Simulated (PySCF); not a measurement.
Molecule: `[SiH3]P`, H5PSi.

Molfile (atoms numbered from 1):
```
H5PSi
     RDKit          3D

  7  6  0  0  0  0  0  0  0  0999 V2000
   -0.7053    0.0548    0.0235 Si  0  0  0  0  0  4  0  0  0  0  0  0
    1.4766    0.1903   -0.5727 P   0  0  0  0  0  0  0  0  0  0  0  0
   -1.4134   -0.7690   -1.0018 H   0  0  0  0  0  0  0  0  0  0  0  0
   -0.9293   -0.5502    1.3720 H   0  0  0  0  0  0  0  0  0  0  0  0
   -1.2735    1.4363    0.0105 H   0  0  0  0  0  0  0  0  0  0  0  0
    1.7661   -1.1522   -0.1776 H   0  0  0  0  0  0  0  0  0  0  0  0
    1.8823    0.7413    0.6820 H   0  0  0  0  0  0  0  0  0  0  0  0
  1  2  1  0
  1  3  1  0
  1  4  1  0
  1  5  1  0
  2  6  1  0
  2  7  1  0
M  END
```

Spin–spin couplings on one PBE0-D3(BJ)/def2-SVP geometry, PySCF 2.14.0 with density-fitted response routines, gas phase, non-relativistic, equivalent pairs averaged; isotopes 31P, 1H; basis pcJ-1.

Reference values (Hz): 1J(P2,H6) = 185.0 (measured; solution, chloroform; James Dunlop Murdoch, Structures and Exchange Reactions of Silyl and Germyl Group V Derivatives, PhD thesis, University of Edinburgh, July 1972); 2J(P2,H3) = 16.4 (measured; solution, chloroform; James Dunlop Murdoch, Structures and Exchange Reactions of Silyl and Germyl Group V Derivatives, PhD thesis, University of Edinburgh, July 1972).

How do the couplings (Hz) change with the functional? Times are CPU seconds on 1 thread of an Arm Neoverse V1, shared host.

## Answers


```
functional  functions  1J(P2,H6)  2J(P2,H3)  mean abs. error  core-s
        HF        112      246.2       17.8             31.3     3.7
       LDA        112      118.8       17.8             33.8     3.7
       PBE        112      121.5       19.4             33.2     6.4
       KT2        112      162.3       20.3             13.3     6.6
      PBE0        112      144.4       18.5             21.3     6.8
     B97-2        112      183.2       19.9              2.6     6.7
 BHandHLYP        112      191.5       21.6              5.9     7.2
 CAM-B3LYP        112      149.7       20.2             19.6     8.9
```

Errors compare magnitudes, without vibrational corrections, and the largest couplings weigh most in the mean. Closest: B97-2; furthest: LDA.
